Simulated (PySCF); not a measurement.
# H2SO2 (SMILES O=[SH2]=O) at PBE0/STO-3G

What is the vertical ionisation energy of H2SO2 at PBE0/STO-3G? The job is set up through a Python script.

The results are computed with PySCF 2.14.0.

6 further runs of the same task are left out: 2 that didn't finish, 4 set aside as unsound or not needed.

### Step 1. Starting point

The species is H2SO2 (5 atoms), meant as a singlet with charge 0. SMILES: `O=[SH2]=O`. Geometry: relaxed at GFN2-xTB.

Bond lengths: O1–S2 1.425 Å, S2–O3 1.425 Å, S2–H4 1.399 Å, S2–H5 1.399 Å. Angles: O1–S2–O3 121.4°, O1–S2–H4 107.9°, O1–S2–H5 107.9°, O3–S2–H4 107.9°, O3–S2–H5 107.9°, H4–S2–H5 102.1°.

### Step 2. A single-point energy at PBE0/STO-3G

The input, start.xyz:

```xyz
5

O     -0.986390     0.275820     1.043450
S      0.013430    -0.014140     0.070290
O      1.269430    -0.576280     0.440760
H     -0.558620    -0.842170    -0.901330
H      0.262150     1.156770    -0.653170
```

The input, run.py:

```python
from pyscf import gto, dft

mol = gto.M(
    atom='start.xyz',
    max_memory=1860,
    charge=0,
    basis='sto-3g',
    spin=0,
    verbose=4,
)

mf = dft.RKS(mol)
mf.xc = 'pbe0'
mf.grids.level = 5
mf.conv_tol = 1e-10
mf.kernel()
if not mf.converged:
    mf = mf.newton().run(mf.mo_coeff, mf.mo_occ)

etot = mf.e_tot
print('Final energy', etot)
```

Launch:

```bash
$ OMP_NUM_THREADS=1 python run.py
```

The program printed:

```text
PySCF version 2.14.0

[INPUT] num. atoms = 5
[INPUT] num. electrons = 34
[INPUT] charge = 0
[INPUT] spin (= nelec alpha-beta = 2S) = 0
[INPUT] symmetry False subgroup None
[INPUT] Mole.unit = angstrom
[INPUT] Symbol           X                Y                Z      unit          X                Y                Z       unit  Magmom
[INPUT]  1 O     -0.986390000000   0.275820000000   1.043450000000 AA   -1.864006952010   0.521224259678   1.971834724677 Bohr   0.0
[INPUT]  2 S      0.013430000000  -0.014140000000   0.070290000000 AA    0.025379021853  -0.026720727401   0.132828849296 Bohr   0.0
[INPUT]  3 O      1.269430000000  -0.576280000000   0.440760000000 AA    2.398875034307  -1.089011371064   0.832915686663 Bohr   0.0
[INPUT]  4 H     -0.558620000000  -0.842170000000  -0.901330000000 AA   -1.055638807705  -1.591470650325  -1.703266847854 Bohr   0.0
[INPUT]  5 H      0.262150000000   1.156770000000  -0.653170000000 AA    0.495391703555   2.185978489113  -1.234312412782 Bohr   0.0

nuclear repulsion = 128.453435782629
number of shells = 13
number of NR pGTOs = 63
number of NR cGTOs = 21
basis = sto-3g
ecp = {}

******** <class 'pyscf.dft.rks.RKS'> ********
method = RKS
initial guess = minao
damping factor = 0
level_shift factor = 0
DIIS = <class 'pyscf.scf.diis.CDIIS'>
diis_start_cycle = 1
diis_space = 8
diis_damp = 0
SCF conv_tol = 1e-10
SCF conv_tol_grad = None
SCF max_cycles = 50
direct_scf = True
direct_scf_tol = 1e-13
XC library pyscf.dft.libxc version 7.0.0
    S. Lehtola, C. Steigemann, M. J.T. Oliveira, and M. A.L. Marques.,  SoftwareX 7, 1–5 (2018)
XC functionals = pbe0
radial grids:
    Treutler-Ahlrichs [JCP 102, 346 (1995); DOI:10.1063/1.469408] (M4) radial grids

becke partition: Becke, JCP 88, 2547 (1988); DOI:10.1063/1.454033
pruning grids: <function nwchem_prune>
grids dens level: 5
symmetrized grids: False
atomic radii adjust function: <function treutler_atomic_radii_adjust>
small_rho_cutoff = 0
Set gradient conv threshold to 1e-05
Initial guess from minao.
tot grids = 176088
init E= -543.770998047143
  HOMO = -0.314563271834542  LUMO = 0.130729790372374  gap/eV = 12.11704
cycle= 1 E= -542.268443458443  delta_E=  1.5  |g|= 0.953  |ddm|= 3.21
  HOMO = 0.0725331678647  LUMO = 0.148711531837734  gap/eV = 2.07292
cycle= 2 E= -541.01046333562  delta_E= 1.26  |g|= 2.03  |ddm|= 5.72
  HOMO = -0.157056254278795  LUMO = 0.185495872499307  gap/eV = 9.32132
cycle= 3 E= -542.640603976608  delta_E= -1.63  |g|= 0.158  |ddm|=  4.4
  HOMO = -0.126167080416778  LUMO = 0.179565796909407  gap/eV = 8.31942
cycle= 4 E= -542.652856484921  delta_E= -0.0123  |g|= 0.0315  |ddm|= 0.445
  HOMO = -0.13957652415757  LUMO = 0.179396817014759  gap/eV = 8.67971
cycle= 5 E= -542.653379586366  delta_E= -0.000523  |g|= 0.00171  |ddm|= 0.0817
  HOMO = -0.139229623185799  LUMO = 0.179506504912562  gap/eV = 8.67325
cycle= 6 E= -542.653381066153  delta_E= -1.48e-06  |g|= 0.000353  |ddm|= 0.00448
  HOMO = -0.139168754111954  LUMO = 0.179482292650943  gap/eV = 8.67094
cycle= 7 E= -542.653381064829  delta_E= 1.32e-09  |g|= 0.000421  |ddm|= 0.00122
  HOMO = -0.139155435464731  LUMO = 0.179476338853647  gap/eV = 8.67041
cycle= 8 E= -542.653381124118  delta_E= -5.93e-08  |g|= 6.89e-06  |ddm|= 0.000675
  HOMO = -0.13915654106797  LUMO = 0.179476002835192  gap/eV = 8.67043
cycle= 9 E= -542.653381124143  delta_E= -2.52e-11  |g|= 2.98e-06  |ddm|= 2.65e-05
  HOMO = -0.139157813229525  LUMO = 0.179476567543383  gap/eV = 8.67048
Extra cycle  E= -542.653381124141  delta_E= 2.61e-12  |g|= 3.99e-06  |ddm|= 1.49e-05
converged SCF energy = -542.653381124141
Final energy -542.6533811241408
```

Run time: 4.2 s. Hardware: 1 thread of Intel Xeon Platinum 8259CL at 2.50GHz (Skylake/Cascade Lake), shared host; peak memory 0.2 GiB.

### Step 3. The doublet cation, same level

The input, run.py:

```python
from pyscf import gto, dft

mol = gto.M(
    atom='''
O     -0.986390     0.275820     1.043450
S      0.013430    -0.014140     0.070290
O      1.269430    -0.576280     0.440760
H     -0.558620    -0.842170    -0.901330
H      0.262150     1.156770    -0.653170
''',
    verbose=4,
    max_memory=1860,
    spin=1,
    charge=1,
    basis='sto-3g',
)

myscf = dft.UKS(mol, xc='pbe0')
myscf.grids.level = 5
myscf.conv_tol = 1e-10
myscf.kernel()
if not myscf.converged:
    myscf = myscf.newton().run(myscf.mo_coeff, myscf.mo_occ)

etot = myscf.e_tot
print(f'total energy: {etot:.8f} hartree')
```

Launch:

```bash
$ OMP_NUM_THREADS=1 python run.py
```

The program printed:

```text
PySCF version 2.14.0

[INPUT] num. atoms = 5
[INPUT] num. electrons = 33
[INPUT] charge = 1
[INPUT] spin (= nelec alpha-beta = 2S) = 1
[INPUT] symmetry False subgroup None
[INPUT] Mole.unit = angstrom
[INPUT] Symbol           X                Y                Z      unit          X                Y                Z       unit  Magmom
[INPUT]  1 O     -0.986390000000   0.275820000000   1.043450000000 AA   -1.864006952010   0.521224259678   1.971834724677 Bohr   0.0
[INPUT]  2 S      0.013430000000  -0.014140000000   0.070290000000 AA    0.025379021853  -0.026720727401   0.132828849296 Bohr   0.0
[INPUT]  3 O      1.269430000000  -0.576280000000   0.440760000000 AA    2.398875034307  -1.089011371064   0.832915686663 Bohr   0.0
[INPUT]  4 H     -0.558620000000  -0.842170000000  -0.901330000000 AA   -1.055638807705  -1.591470650325  -1.703266847854 Bohr   0.0
[INPUT]  5 H      0.262150000000   1.156770000000  -0.653170000000 AA    0.495391703555   2.185978489113  -1.234312412782 Bohr   0.0

nuclear repulsion = 128.453435782629
number of shells = 13
number of NR pGTOs = 63
number of NR cGTOs = 21
basis = sto-3g
ecp = {}

******** <class 'pyscf.dft.uks.UKS'> ********
method = UKS
initial guess = minao
damping factor = 0
level_shift factor = 0
DIIS = <class 'pyscf.scf.diis.CDIIS'>
diis_start_cycle = 1
diis_space = 8
diis_damp = 0
SCF conv_tol = 1e-10
SCF conv_tol_grad = None
SCF max_cycles = 50
direct_scf = True
direct_scf_tol = 1e-13
number electrons alpha = 17  beta = 16
XC library pyscf.dft.libxc version 7.0.0
    S. Lehtola, C. Steigemann, M. J.T. Oliveira, and M. A.L. Marques.,  SoftwareX 7, 1–5 (2018)
XC functionals = pbe0
radial grids:
    Treutler-Ahlrichs [JCP 102, 346 (1995); DOI:10.1063/1.469408] (M4) radial grids

becke partition: Becke, JCP 88, 2547 (1988); DOI:10.1063/1.454033
pruning grids: <function nwchem_prune>
grids dens level: 5
symmetrized grids: False
atomic radii adjust function: <function treutler_atomic_radii_adjust>
small_rho_cutoff = 0
Set gradient conv threshold to 1e-05
tot grids = 176088
init E= -543.770998047143
[... the frontier-level lines of each cycle are left out ...]

cycle= 1 E= -542.000506879212  delta_E= 1.77  |g|= 0.683  |ddm|= 2.28
cycle= 2 E= -540.567300077119  delta_E= 1.43  |g|= 1.56  |ddm|= 3.95
cycle= 3 E= -542.34944951495  delta_E= -1.78  |g|= 0.137  |ddm|= 3.22
cycle= 4 E= -542.368754802003  delta_E= -0.0193  |g|= 0.0379  |ddm|= 0.407
cycle= 5 E= -542.37029720294  delta_E= -0.00154  |g|= 0.00559  |ddm|= 0.0927
cycle= 6 E= -542.369812763273  delta_E= 0.000484  |g|= 0.0301  |ddm|= 0.0531
cycle= 7 E= -542.370337818797  delta_E= -0.000525  |g|= 0.000908  |ddm|= 0.0461
cycle= 8 E= -542.37034006573  delta_E= -2.25e-06  |g|= 0.000167  |ddm|= 0.0054
cycle= 9 E= -542.370340176866  delta_E= -1.11e-07  |g|= 5.99e-05  |ddm|= 0.00138
cycle= 10 E= -542.370340210072  delta_E= -3.32e-08  |g|= 6.33e-05  |ddm|= 0.000667
cycle= 11 E= -542.370340179036  delta_E= 3.1e-08  |g|= 5.51e-05  |ddm|= 0.000633
cycle= 12 E= -542.370340126808  delta_E= 5.22e-08  |g|= 3.58e-05  |ddm|= 0.00201
cycle= 13 E= -542.370340125436  delta_E= 1.37e-09  |g|= 3.4e-05  |ddm|= 0.000424
cycle= 14 E= -542.370340126144  delta_E= -7.09e-10  |g|= 3.65e-05  |ddm|= 0.000107
cycle= 15 E= -542.370340120257  delta_E= 5.89e-09  |g|= 1.16e-05  |ddm|= 0.000791
cycle= 16 E= -542.370340122525  delta_E= -2.27e-09  |g|= 1.54e-05  |ddm|= 0.000267
cycle= 17 E= -542.370340121392  delta_E= 1.13e-09  |g|= 9.98e-06  |ddm|= 0.000193
cycle= 18 E= -542.370340121238  delta_E= 1.54e-10  |g|= 9.68e-06  |ddm|= 2.03e-05
cycle= 19 E= -542.370340121259  delta_E= -2.09e-11  |g|= 9.51e-06  |ddm|= 1.19e-05
Extra cycle  E= -542.370340121838  delta_E= -5.78e-10  |g|= 2.24e-05  |ddm|= 9.94e-05
converged SCF energy = -542.370340121838  <S^2> = 0.75937628  2S+1 = 2.0093544
total energy: -542.37034012 hartree
```

It took 11 s on 1 thread of Intel Xeon Platinum 8259CL at 2.50GHz (Skylake/Cascade Lake), shared host; peak memory 0.21 GiB.

### Step 4. What came out

Level: PBE0/STO-3G.

| quantity | value |
| --- | --- |
| singlet H2SO2: total energy | -542.65338 Eh |
| singlet H2SO2: dipole moment | 2.61 D |
| singlet H2SO2: HOMO energy | -3.79 eV |
| singlet H2SO2: LUMO energy | 4.88 eV |
| singlet H2SO2: HOMO–LUMO gap | 8.67 eV |
| doublet cation: total energy | -542.37034 Eh |
| doublet cation: HOMO energy (highest over α and β) | -12.36 eV |
| doublet cation: LUMO energy (lowest over α and β) | -11.02 eV |
| doublet cation: ⟨S²⟩ | 0.759 |
| vertical ionisation energy (to the doublet cation) | 7.702 eV |

In words: The vertical ionisation energy comes to 7.70 eV (743 kJ/mol). The negative HOMO energy of the first species, 3.79 eV, lies 3.92 eV below that difference. In a minimal basis such a difference can be off by several eV, whatever the method. Mulliken charges (singlet H2SO2) run from -0.48 on O1 to +1.05 on S2.
